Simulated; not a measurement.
**AlBH₂ (triplet): one geometry, many settings at scale of all distances = 1.517**

What do other methods and options give for AlBH₂ (triplet) at this geometry, and how long do they take?

Computed with an electronic-structure code, Gaussian basis. Level: the settings change from run to run.

14 further runs of the same task are left out: 13 that didn't finish, 1 set aside as unsound or not needed. Runs told in other sessions of the task aren't counted.

## 1. What is computed

The geometry derives from a PBE0/def2-TZVP stationary point (not a proven minimum). All distances are scaled together.

4 atoms, charge 0, spin multiplicity 3.

Atoms are counted from 1 here; the program's logs count them from 0.

No contacts short enough for the rule that draws bonds.

## 2. HF (ROHF)/6-31G

Input file in.yaml:

```yaml
crystal:
  periodic: [false, false, false]
  atoms:
    - {symbol: B, position_ang: [0.000000, 0.000000, 2.076600]}
    - {symbol: Al, position_ang: [0.000000, 0.000000, -1.045806]}
    - {symbol: H, position_ang: [0.000000, 1.634737, 2.860947]}
    - {symbol: H, position_ang: [0.000000, -1.634737, 2.860947]}
basis:
  gaussian: {orbitals: 6-31G}
magnetization: {spin_polarized: false, initial_magnetization: 2}
hamiltonian: {xc: hf}
accuracy: high
output: {forces: true, orbitals: {seedname: orbitals}}
```

The run is started by

```sh
dft run in.yaml --threads 1 --pin off --events-out ev --progress --plain --max-ram 2393MiB
```

What it wrote:

```text
Functional definition: HF
  name "HF"
  cite "Fock, Z. Phys. 61, 126 (1930) doi:10.1007/BF01340294"
  parent pbe
  exchange = exact_x
  correlation = 0
586 factors; integrals over basis functions are off by at most 3.5e-9 eV
mean field evaluation 1: about -7276.4176 eV, gradient 6.3e0 eV
mean field evaluation 2: about -7276.4182 eV, gradient 6.3e0 eV
mean field evaluation 4: about -7277.2969 eV, gradient 1.7e0 eV
mean field evaluation 8: about -7277.4918 eV, gradient 9.6e-2 eV
mean field evaluation 16: about -7277.4919 eV, gradient 2.3e-8 eV
mean field evaluation 32: about -7277.3366 eV, gradient 8.2e-2 eV
mean field evaluation 64: about -7270.8531 eV, gradient 2.1e1 eV
mean field evaluation 96: about -7277.2075 eV, gradient 1.7e0 eV
mean field evaluation 128: about -7266.8466 eV, gradient 8.9e0 eV
mean field evaluation 160: about -7274.8721 eV, gradient 8.1e0 eV
mean field -7277.49191436 eV, -267.4428949916 hartree, gradient 2.3e-8 eV, S^2 2.000000; 9 other end points of the search recorded, 0 dependent functions left out
the calculation of the forces begins
reference -7277.49191436 eV, -267.4428949916 hartree; 11, 9 occupied and 15, 17 virtual orbitals, 586 factors
Total energy: -7277.49191436 eV, -267.4428949916 hartree
Atom 0 at     0.000000     0.000000     2.076600 Å, force     0.000000     0.000000     2.987793 eV/Å
Atom 1 at     0.000000     0.000000    -1.045806 Å, force    -0.000000     0.000000     0.299430 eV/Å
Atom 2 at     0.000000     1.634737     2.860947 Å, force    -0.000000    -3.828000    -1.643612 eV/Å
Atom 3 at     0.000000    -1.634737     2.860947 Å, force     0.000000     3.828000    -1.643612 eV/Å
Dipole moment:    -0.000000    -0.000000    -0.049363 e Å
```

Wall time 0.78 s (1 thread of Arm Neoverse V1, shared host).

## 3. NEVPT4(SD)(4,4)/STO-3G

in.yaml: that of step 2 with these lines changed.

```diff
@@ -8,6 +8,4 @@
 basis:
-  gaussian: {orbitals: 6-31G}
+  gaussian: {orbitals: STO-3G}
 magnetization: {spin_polarized: false, initial_magnetization: 2}
-hamiltonian: {xc: hf}
-accuracy: high
-output: {forces: true, orbitals: {seedname: orbitals}}
+correlation: {method: fic_nevpt4_sd, electrons: outside_noble_gas, active_space: {window: {electrons: 4, orbitals: 4}}}
```

The command is unchanged.

What it wrote:

```text
Functional definition: HF
  name "HF"
  cite "Fock, Z. Phys. 61, 126 (1930) doi:10.1007/BF01340294"
  parent pbe
  exchange = exact_x
  correlation = 0
176 factors; integrals over basis functions are off by at most 1.1e-4 eV
mean field evaluation 1: about -7183.1366 eV, gradient 1.0e1 eV
mean field evaluation 2: about -7183.1699 eV, gradient 1.0e1 eV
mean field evaluation 4: about -7182.3514 eV, gradient 1.3e1 eV
mean field evaluation 8: about -7183.5864 eV, gradient 9.7e0 eV
mean field evaluation 16: about -7184.3062 eV, gradient 3.0e-6 eV
mean field evaluation 32: about -7175.6883 eV, gradient 2.3e1 eV
mean field evaluation 64: about -7185.0116 eV, gradient 9.8e-4 eV
mean field evaluation 96: about -7184.0057 eV, gradient 2.1e-1 eV
mean field evaluation 128: about -7183.9807 eV, gradient 9.6e-6 eV
mean field -7185.01163599 eV, -264.0443074467 hartree, gradient 9.0e-7 eV, S^2 2.000000; 13 other end points of the search recorded, 0 dependent functions left out
reference -7185.01163599 eV, -264.0443074467 hartree; 11, 9 occupied and 5, 7 virtual orbitals, 176 factors
state -7186.18074554 eV, -264.0872714304 hartree
state -7186.18074554 eV, -264.0872714304 hartree; corrected -7188.44644326 eV, -264.1705342859 hartree
state -7184.63677178 eV, -264.0305314412 hartree
state -7184.63677178 eV, -264.0305314412 hartree; corrected -7187.91816187 eV, -264.1511203028 hartree
state -7186.18074554 eV, -264.0872714304 hartree; corrected -7188.44644326 eV, -264.1705342859 hartree
state -7185.39864239 eV, -264.0585296696 hartree
state -7185.39864239 eV, -264.0585296696 hartree; corrected -7188.27716096 eV, -264.1643132759 hartree
state -7186.18074554 eV, -264.0872714304 hartree; corrected -7188.44644326 eV, -264.1705342859 hartree
Total energy: -7188.44644326 eV, -264.1705342859 hartree
```

It took 1.3 s on 1 thread of Arm Neoverse V1, shared host.

From the report: 18 determinants; active occupations 1.88, 1.01, 1.00, 0.11.

## 4. MP2 on UHF/def2-mTZVP

Input file in.yaml:

```yaml
crystal:
  periodic: [false, false, false]
  atoms:
    - {symbol: B, position_ang: [0.000000, 0.000000, 2.076600]}
    - {symbol: Al, position_ang: [0.000000, 0.000000, -1.045806]}
    - {symbol: H, position_ang: [0.000000, 1.634737, 2.860947]}
    - {symbol: H, position_ang: [0.000000, -1.634737, 2.860947]}
basis:
  gaussian: {orbitals: def2-mTZVP}
magnetization: {spin_polarized: true, initial_magnetization: 2}
correlation: {method: mp2, electrons: valence}
scf: {lower_state_search: light}
```

Same command.

What it wrote:

```text
Functional definition: HF
  name "HF"
  cite "Fock, Z. Phys. 61, 126 (1930) doi:10.1007/BF01340294"
  parent pbe
  exchange = exact_x
  correlation = 0
439 factors; integrals over basis functions are off by at most 3.6e-4 eV
mean field evaluation 1: about -7276.6082 eV, gradient 7.8e0 eV
mean field evaluation 2: about -7276.6099 eV, gradient 7.8e0 eV
mean field evaluation 4: about -7277.9594 eV, gradient 1.9e0 eV
mean field evaluation 8: about -7278.1412 eV, gradient 7.5e-1 eV
mean field evaluation 16: about -7278.4955 eV, gradient 1.9e-4 eV
mean field evaluation 32: about -7277.7103 eV, gradient 3.3e-4 eV
mean field evaluation 64: about -7278.4520 eV, gradient 2.4e-1 eV
mean field evaluation 96: about -7277.7103 eV, gradient 3.3e-4 eV
mean field evaluation 128: about -7278.0116 eV, gradient 1.1e-1 eV
mean field evaluation 160: about -7278.0167 eV, gradient 1.1e-1 eV
mean field evaluation 192: about -7278.0636 eV, gradient 4.4e-4 eV
mean field -7278.49553901 eV, -267.4797775172 hartree, gradient 2.8e-6 eV, S^2 2.177740; 16 other end points of the search recorded, 0 dependent functions left out
6 core orbitals not correlated: weight in the atoms' cores, before any rotation towards them, 1.000 or more for the frozen orbitals, at most 0.000 for the correlated occupied ones
reference -7278.49553901 eV, -267.4797775172 hartree; 5, 3 occupied and 36, 38 virtual orbitals, 439 factors
second order -2.43462321 eV of doubles, -0.00000000 eV of singles
Total energy: -7280.93016222 eV, -267.5692482699 hartree
```

It took 2.6 s on 1 thread of Arm Neoverse V1, shared host.

From the report: ⟨S²⟩ of the determinant 2.178 (pure triplet: 2.00).

## 5. CCSD on UHF/6-31++G**

in.yaml: that of step 4 with these lines changed.

```diff
@@ -8,5 +8,4 @@
 basis:
-  gaussian: {orbitals: def2-mTZVP}
+  gaussian: {orbitals: "6-31++G**"}
 magnetization: {spin_polarized: true, initial_magnetization: 2}
-correlation: {method: mp2, electrons: valence}
-scf: {lower_state_search: light}
+correlation: {method: ccsd, electrons: outside_noble_gas, diis_vectors: 2}
```

Launched as before.

What it wrote:

```text
Functional definition: HF
  name "HF"
  cite "Fock, Z. Phys. 61, 126 (1930) doi:10.1007/BF01340294"
  parent pbe
  exchange = exact_x
  correlation = 0
460 factors; integrals over basis functions are off by at most 4.2e-4 eV
mean field evaluation 1: about -7276.0147 eV, gradient 8.0e0 eV
mean field evaluation 2: about -7276.0307 eV, gradient 8.0e0 eV
mean field evaluation 4: about -7277.4908 eV, gradient 2.0e0 eV
mean field evaluation 8: about -7277.6906 eV, gradient 8.2e-1 eV
mean field evaluation 16: about -7278.0611 eV, gradient 2.6e-6 eV
mean field evaluation 32: about -7277.5391 eV, gradient 3.3e-1 eV
mean field evaluation 64: about -7277.5490 eV, gradient 1.0e-1 eV
mean field evaluation 96: about -7277.5483 eV, gradient 1.3e-1 eV
mean field evaluation 128: about -7278.0363 eV, gradient 4.6e-1 eV
mean field evaluation 160: about -7276.2320 eV, gradient 5.0e0 eV
mean field evaluation 192: about -7278.0560 eV, gradient 2.5e-1 eV
mean field evaluation 224: about -7273.7086 eV, gradient 6.5e0 eV
mean field evaluation 256: about -7277.2740 eV, gradient 8.6e-3 eV
mean field evaluation 288: about -7277.5449 eV, gradient 1.1e-1 eV
mean field evaluation 320: about -7277.5520 eV, gradient 1.3e-1 eV
mean field evaluation 352: about -7275.7057 eV, gradient 3.0e-2 eV
mean field evaluation 384: about -7276.1311 eV, gradient 1.3e0 eV
mean field evaluation 416: about -7276.4627 eV, gradient 1.8e0 eV
mean field evaluation 448: about -7276.4625 eV, gradient 1.8e0 eV
mean field evaluation 480: about -7276.3079 eV, gradient 6.0e-4 eV
mean field evaluation 512: about -7275.6399 eV, gradient 2.5e-3 eV
mean field evaluation 544: about -7274.7478 eV, gradient 2.3e-1 eV
mean field evaluation 576: about -7274.8087 eV, gradient 6.4e-1 eV
mean field evaluation 608: about -7275.6811 eV, gradient 1.4e-3 eV
mean field evaluation 640: about -7276.4084 eV, gradient 7.1e-2 eV
mean field evaluation 672: about -7277.9042 eV, gradient 7.9e-1 eV
mean field evaluation 704: about -7278.0611 eV, gradient 1.2e-3 eV
mean field evaluation 736: about -7276.3571 eV, gradient 5.7e-2 eV
mean field evaluation 768: about -7274.2128 eV, gradient 5.4e0 eV
mean field evaluation 800: about -7275.6022 eV, gradient 3.2e-2 eV
mean field evaluation 832: about -7277.2612 eV, gradient 2.1e0 eV
mean field evaluation 864: about -7277.2740 eV, gradient 7.5e-6 eV
mean field -7278.06110058 eV, -267.4638121992 hartree, gradient 7.5e-6 eV, S^2 2.170586; 24 other end points of the search recorded, 0 dependent functions left out
determinant -7278.06110058 eV, -267.4638121992 hartree, with singles and doubles -7282.19131743 eV, -267.6155948691 hartree
determinant -7277.93738032 eV, -267.4592655635 hartree, with singles and doubles -7281.96016469 eV, -267.6071001626 hartree
determinant -7277.27404925 eV, -267.4348885966 hartree, with singles and doubles -7281.36568195 eV, -267.5852533247 hartree
determinant -7276.40953528 eV, -267.4031182939 hartree, with singles and doubles -7280.51806142 eV, -267.5541038447 hartree
determinant -7276.35753578 eV, -267.4012073477 hartree, with singles and doubles -7280.39524810 eV, -267.5495905386 hartree
determinant -7276.30786284 eV, -267.3993819007 hartree, with singles and doubles -7279.86687580 eV, -267.5301732147 hartree
determinant -7275.70575176 eV, -267.3772547266 hartree, with singles and doubles -7279.64842378 eV, -267.5221452512 hartree
determinant -7275.68110285 eV, -267.3763488960 hartree, with singles and doubles -7278.71199962 eV, -267.4877322980 hartree
determinant -7275.63992100 eV, -267.3748354910 hartree, with singles and doubles -7278.70023081 eV, -267.4872998020 hartree
determinant -7275.60227636 eV, -267.3734520759 hartree, with singles and doubles -7279.20250734 eV, -267.5057581241 hartree
determinant -7275.20814018 eV, -267.3589678384 hartree, with singles and doubles -7279.30256792 eV, -267.5094352824 hartree
determinant -7278.06110058 eV, -267.4638121992 hartree, with singles and doubles -7282.16479459 eV, -267.6146201725 hartree
determinant -7277.93738032 eV, -267.4592655635 hartree, with singles and doubles -7281.92217453 eV, -267.6057040499 hartree
6 core orbitals not correlated: weight in the atoms' cores, before any rotation towards them, 1.000 or more for the frozen orbitals, at most 0.000 for the correlated occupied ones
reference -7278.06110058 eV, -267.4638121992 hartree; 5, 3 occupied and 43, 45 virtual orbitals, 460 factors
second order -2.72055467 eV of doubles, -0.00000000 eV of singles
cycle   1  -4.10369261 eV  change    1.4e-6 eV  update   4.4e-6
WARN: the results are in doubt because among natural orbitals full CI differs from the method by -0.111 eV
Total energy: -7282.16479319 eV, -267.6146201210 hartree
In doubt: among natural orbitals full CI differs from the method by -0.111 eV
```

Wall time 14 s (1 thread of Arm Neoverse V1, shared host).

From the report: ⟨S²⟩ of the determinant 2.171 (pure triplet: 2.00); correlation -4.1037 eV; T1 0.081; largest double amplitude 0.07. The program marks this result as in doubt; its last lines say why.

## 6. CCSDT(Q) on ROHF/6-31G

in.yaml: that of step 5 with these lines changed.

```diff
@@ -8,4 +8,6 @@
 basis:
-  gaussian: {orbitals: "6-31++G**"}
-magnetization: {spin_polarized: true, initial_magnetization: 2}
-correlation: {method: ccsd, electrons: outside_noble_gas, diis_vectors: 2}
+  gaussian: {orbitals: 6-31G}
+magnetization: {spin_polarized: false, initial_magnetization: 2}
+correlation: {method: ccsdt_q, electrons: valence}
+scf: {lower_state_search: off}
+output: {forces: true}
```

Launched as before.

What it wrote:

```text
Functional definition: HF
  name "HF"
  cite "Fock, Z. Phys. 61, 126 (1930) doi:10.1007/BF01340294"
  parent pbe
  exchange = exact_x
  correlation = 0
these checks for a lower state are left out or cut short: starts, cluster_reference, orbital_swaps, neighbouring_geometries, increment
561 factors; integrals over basis functions are off by at most 1.0e-7 eV
mean field evaluation 1: about -7276.4176 eV, gradient 6.3e0 eV
mean field evaluation 2: about -7276.4182 eV, gradient 6.3e0 eV
mean field evaluation 4: about -7277.2970 eV, gradient 1.7e0 eV
mean field evaluation 8: about -7277.4918 eV, gradient 9.7e-2 eV
mean field -7277.49191435 eV, -267.4428949913 hartree, gradient 7.5e-6 eV, S^2 2.000000; 0 other end points of the search recorded, 0 dependent functions left out
6 core orbitals not correlated: weight in the atoms' cores, before any rotation towards them, 1.000 or more for the frozen orbitals, at most 0.000 for the correlated occupied ones
reference -7277.49191435 eV, -267.4428949913 hartree; 5, 3 occupied and 15, 17 virtual orbitals, 561 factors
second order -2.12646806 eV of doubles, -0.03477836 eV of singles
cycle   1  -2.81434303 eV  change   -6.5e-1 eV  update   1.1e-1
cycle   2  -3.34810173 eV  change   -5.3e-1 eV  update   6.3e-2
cycle   3  -3.50187919 eV  change   -1.5e-1 eV  update   4.3e-2
cycle   4  -3.55194504 eV  change   -5.0e-2 eV  update   2.8e-2
cycle   5  -3.60414534 eV  change   -5.2e-2 eV  update   2.1e-2
cycle   6  -3.63725349 eV  change   -3.3e-2 eV  update   1.4e-2
cycle   7  -3.62464464 eV  change    1.3e-2 eV  update   8.9e-3
cycle   8  -3.64119050 eV  change   -1.7e-2 eV  update   5.7e-3
cycle   9  -3.64521522 eV  change   -4.0e-3 eV  update   3.1e-3
cycle  10  -3.64068451 eV  change    4.5e-3 eV  update   2.0e-3
cycle  11  -3.64254188 eV  change   -1.9e-3 eV  update   1.2e-3
cycle  12  -3.64360842 eV  change   -1.1e-3 eV  update   6.5e-4
cycle  13  -3.64411580 eV  change   -5.1e-4 eV  update   3.8e-4
cycle  14  -3.64427015 eV  change   -1.5e-4 eV  update   2.1e-4
cycle  15  -3.64411494 eV  change    1.6e-4 eV  update   1.2e-4
cycle  16  -3.64404627 eV  change    6.9e-5 eV  update   7.1e-5
cycle  17  -3.64406619 eV  change   -2.0e-5 eV  update   3.5e-5
cycle  18  -3.64408945 eV  change   -2.3e-5 eV  update   2.1e-5
cycle  19  -3.64411880 eV  change   -2.9e-5 eV  update   1.4e-5
cycle  20  -3.64412393 eV  change   -5.1e-6 eV  update   9.2e-6
cycle  21  -3.64411526 eV  change    8.7e-6 eV  update   6.1e-6
cycle  22  -3.64410544 eV  change    9.8e-6 eV  update   4.3e-6
cycle  23  -3.64410353 eV  change    1.9e-6 eV  update   2.4e-6
cycle  24  -3.64410576 eV  change   -2.2e-6 eV  update   1.6e-6
cycle  25  -3.64410762 eV  change   -1.9e-6 eV  update   8.8e-7
cycle  26  -3.64410818 eV  change   -5.6e-7 eV  update   5.1e-7
cycle  27  -3.64410780 eV  change    3.8e-7 eV  update   3.1e-7
cycle  28  -3.64410737 eV  change    4.4e-7 eV  update   1.8e-7
cycle  29  -3.64410731 eV  change    5.1e-8 eV  update   9.2e-8
cycle  30  -3.64410736 eV  change   -4.4e-8 eV  update   5.9e-8
perturbative correction -0.00387712 eV, -0.0001424816 hartree
the calculation of the forces begins
Total energy: -7281.13989883 eV, -267.5769559483 hartree
Atom 0 at     0.000000     0.000000     2.076600 Å, force     0.000000     0.000000     1.460484 eV/Å
Atom 1 at     0.000000     0.000000    -1.045806 Å, force    -0.000000    -0.000000     1.054433 eV/Å
Atom 2 at     0.000000     1.634737     2.860947 Å, force     0.000000    -2.732659    -1.257458 eV/Å
Atom 3 at     0.000000    -1.634737     2.860947 Å, force     0.000000     2.732659    -1.257458 eV/Å
Dipole moment:     0.000000     0.000000    -0.467741 e Å
Checks for a lower state left out: starts, cluster_reference, orbital_swaps, neighbouring_geometries, increment
```

It took 16 s on 1 thread of Arm Neoverse V1, shared host.

From the report: correlation -3.6480 eV; T1 0.087; largest double amplitude 0.18.

(Part 1 of 2 ends here.)
